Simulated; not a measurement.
# SiH5 (doublet): inputs that go wrong at distance H1–H2 along a hydrogen transfer = 0.837 Å

2 inputs are run for SiH5 (doublet) as typed; the log has to tell whether the result can be used and what must change.

Program: an electronic-structure code, Gaussian basis. Level of theory: the settings change from run to run. These are calculated values, not measurements.

6 further runs of the same task are left out: 1 for a mislabelled method, 4 that didn't finish, 1 set aside as unsound or not needed.

### 1 The system

The geometry derives from fragments relaxed apart (PBE0/def2-TZVP) and kept rigid, so it is no stationary point. A hydrogen atom is moved between rigid fragments.

6 atoms, charge 0, spin multiplicity 2.

Atoms are counted from 1 here; the program's logs count them from 0.

Bond lengths: H1–H2 0.837 Å, Si3–H4 1.486 Å, Si3–H5 1.486 Å, Si3–H6 1.486 Å. Angles: H4–Si3–H5 111.3°, H4–Si3–H6 111.3°, H5–Si3–H6 111.3°.

### 2 Try 1

Input file in.yaml:

```yaml
crystal:
  periodic: [false, false, false]
  atoms:
    - {symbol: H, position_ang: [-2.726199, 0.000000, -0.000001]}
    - {symbol: H, position_ang: [-1.889199, 0.000000, -0.000001]}
    - {symbol: Si, position_ang: [0.105801, 0.000000, 0.000000]}
    - {symbol: H, position_ang: [0.555775, -1.416253, 0.000000]}
    - {symbol: H, position_ang: [0.555776, 0.708126, -1.226511]}
    - {symbol: H, position_ang: [0.555774, 0.708127, 1.226511]}
basis:
  gaussian: {orbitals: cc-pVDZ}
magnetization: {spin_polarized: false, initial_magnetization: 1}
correlation: {active_space: {window: {electrons: 3, orbitals: 3}, states: [{multiplicity: 2, weights: [1, 1]}], root: 2}}
accuracy: high
```

Launch:

```sh
> dft run in.yaml --threads 1 --pin off --events-out ev --progress --plain --max-ram 2393MiB
```

Output:

```text
Error: the active space averages no state 2, counted from zero
```

Wall time 0.03 s (1 thread of Arm Neoverse V1, shared host).

Diagnosis: The run was refused. The root asked for lies beyond the states averaged. Fix: average more states or name a lower root.

### 3 Try 2

Input file in.yaml:

```yaml
crystal:
  periodic: [false, false, false]
  atoms:
    - {symbol: H, position_ang: [-2.726199, 0.000000, -0.000001]}
    - {symbol: H, position_ang: [-1.889199, 0.000000, -0.000001]}
    - {symbol: Si, position_ang: [0.105801, 0.000000, 0.000000]}
    - {symbol: H, position_ang: [0.555775, -1.416253, 0.000000]}
    - {symbol: H, position_ang: [0.555776, 0.708126, -1.226511]}
    - {symbol: H, position_ang: [0.555774, 0.708127, 1.226511]}
basis:
  gaussian: {orbitals: cc-pVDZ}
magnetization: {spin_polarized: true, initial_magnetization: 9}
correlation: {method: bccd_t, electrons: outside_noble_gas}
scf: {lower_state_search: light}
output: {forces: true}
```

The command is unchanged.

Output (excerpt; [...] marks lines left out):

```text
Functional definition: HF
  name "HF"
  cite "Fock, Z. Phys. 61, 126 (1930) doi:10.1007/BF01340294"
  parent pbe
[...]
397 factors; integrals over basis functions are off by at most 1.1e-3 eV
[...]
a density is far from that of the atoms, so the factors are made again for it
442 factors; integrals over basis functions are off by at most 1.1e-3 eV
[...]
mean field -7904.15112503 eV, -290.4721962187 hartree, gradient 5.2e-6 eV, S^2 24.750005; 1 other end points of the search recorded, 0 dependent functions left out
5 core orbitals not correlated: weight in the atoms' cores, before any rotation towards them, 1.000 or more for the frozen orbitals, at most 0.000 for the correlated occupied ones
reference -7904.15112503 eV, -290.4721962187 hartree; 9, 0 occupied and 29, 38 virtual orbitals, 442 factors
second order -0.84530360 eV of doubles, -0.00000000 eV of singles
cycle   1  -1.04515715 eV  change   -2.0e-1 eV  update   3.5e-2
[...]
cycle   8  -1.12058550 eV  change    3.8e-7 eV  update   1.7e-6
perturbative correction -0.01015911 eV, -0.0003733405 hartree
[...]
Total energy: -7905.28186964 eV, -290.5137503169 hartree
Atom 0 at    -2.726199     0.000000    -0.000001 Å, force   -11.728547     0.000000    -0.000005 eV/Å
Atom 1 at    -1.889199     0.000000    -0.000001 Å, force     8.588497    -0.000000     0.000004 eV/Å
Atom 2 at     0.105801     0.000000     0.000000 Å, force    -4.903049    -0.000001    -0.000002 eV/Å
Atom 3 at     0.555775    -1.416253     0.000000 Å, force     2.681033    -9.064445     0.000003 eV/Å
Atom 4 at     0.555776     0.708126    -1.226511 Å, force     2.681037     4.532222    -7.850040 eV/Å
Atom 5 at     0.555774     0.708127     1.226511 Å, force     2.681030     4.532225     7.850041 eV/Å
Dipole moment:     0.274691     0.000000     0.000000 e Å
```

Wall time 2.4 s (1 thread of Arm Neoverse V1, shared host).

Diagnosis: The run converged, which proves nothing about the input. Far too many unpaired electrons are asked for. Its energy belongs to the state of multiplicity 10, not to the doublet that was meant. Cure: set initial_magnetization to that of the wanted state.

### 4 How the runs ended

```csv
try,level,ended,cause,time
1,"CASSCF(3,3)/cc-pVDZ",refused,the root asked for lies beyond the states averaged,0.03 s
2,BCCD(T) on UHF/cc-pVDZ,converged,far too many unpaired electrons are asked for,2.4 s
```

1 refused, 1 converged. The input that converges on a wrong geometry or spin is the dangerous one: no error points at it, so geometry and ⟨S²⟩ have to be checked.
